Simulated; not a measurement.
**CO (singlet): trial inputs and their diagnosis**

2 inputs are run for CO (singlet) as typed; the log has to tell whether the result can be used and what must change.

Method: the settings change from run to run; program: unnamed code, Gaussian basis.

### 1 The geometry

The geometry is a PBE0/def2-TZVP stationary point (not a proven minimum).

2 atoms, charge 0, spin multiplicity 1.

Atoms are counted from 1 here; the program's logs count them from 0.

Bond lengths: O1–C2 1.123 Å.

### 2 Try 1

in.yaml reads:

```yaml
crystal:
  periodic: [false, false, false]
  atoms:
    - {symbol: O, position_ang: [0.000000, 0.000000, 0.000000]}
    - {symbol: C, position_ang: [0.000000, 0.000000, 1.123387]}
basis:
  gaussian: {orbitals: STO-3G}
correlation: {method: fic_mrcisd_q, electrons: valence, active_space: {window: {electrons: 2, orbitals: 2}, places: [1, 2]}}
```

Run with:

```
> dft run in.yaml --threads 1 --pin off --events-out ev --progress --plain --max-ram 2176MiB
```

Output:

```text
Error: invalid value for `correlation.active_space`: name one of window, places and ras
```

It took 0.03 s on 1 thread of Intel Xeon Platinum 8488C, shared host.

What is wrong: The run was refused. The active space is defined twice. Fix: keep one definition.

### 3 Try 2

in.yaml reads:

```yaml
crystal:
  periodic: [false, false, false]
  atoms:
    - {symbol: O, position_ang: [0.000000, 0.000000, 0.000000]}
    - {symbol: C, position_ang: [0.000000, 0.000000, 2.122864]}
basis:
  gaussian: {orbitals: cc-pVTZ, fitting: {mean_field: def2-universal-jkfit}}
magnetization: {spin_polarized: true, initial_magnetization: 0}
hamiltonian: {xc: {name: PBE}}
correlation: {method: ccsd, electrons: outside_noble_gas}
scf: {lower_state_search: off}
```

The command is unchanged.

Output (excerpt; [...] marks lines left out):

```text
Functional definition: PBE
  name "PBE"
  cite "Perdew, Burke & Ernzerhof, Phys. Rev. Lett. 77, 3865 (1996) doi:10.1103/PhysRevLett.77.3865"
  parent pbe
[...]
152 factors; integrals over basis functions are off by at most 6.8e-1 eV
[...]
mean field -3071.45225409 eV, -112.8737884328 hartree, gradient 7.7e-6 eV, S^2 0.000000; 0 other end points of the search recorded, 0 dependent functions left out
2 core orbitals not correlated: weight in the atoms' cores, before any rotation towards them, 1.000 or more for the frozen orbitals, at most 0.000 for the correlated occupied ones
reference -3053.02833687 eV, -112.1967219631 hartree; 5, 5 occupied and 53, 53 virtual orbitals, 152 factors
second order -21.44409143 eV of doubles, -1.81512162 eV of singles
cycle   1  -6.97433896 eV  change     1.2e1 eV  update   7.8e-1
[...]
cycle  55  -13.88029896 eV  change    5.0e-6 eV  update   1.5e-6
WARN: these amplitudes may be one of several solutions (largest doubles amplitude 0.16, level shift 6.82 eV)
Total energy: -3066.90863583 eV, -112.7068135414 hartree
Checks for a lower state left out: stability, starts, cluster_reference, orbital_swaps, neighbouring_geometries, increment
```

Run time: 3.6 s. Hardware: 1 thread of Intel Xeon Platinum 8488C, shared host.

What is wrong: The run converged, which proves nothing about the input. The coordinates are scaled by the bohr-ångström factor. The shortest distance is 2.12 Å, against 1.12 Å in the geometry of step 1. Its energy belongs to another geometry. To mend it, restore the coordinates in ångström.

### 4 Summary

| try | level | ended | cause | time |
| --- | --- | --- | --- | --- |
| 1 | MRCISD+Q(2,2)/STO-3G | refused | the active space is defined twice | 0.03 s |
| 2 | CCSD/cc-pVTZ | converged | the coordinates are scaled by the bohr-ångström factor | 3.6 s |

1 refused, 1 converged. The input that converges on a wrong geometry or spin is the dangerous one: no error points at it, so geometry and ⟨S²⟩ have to be checked.
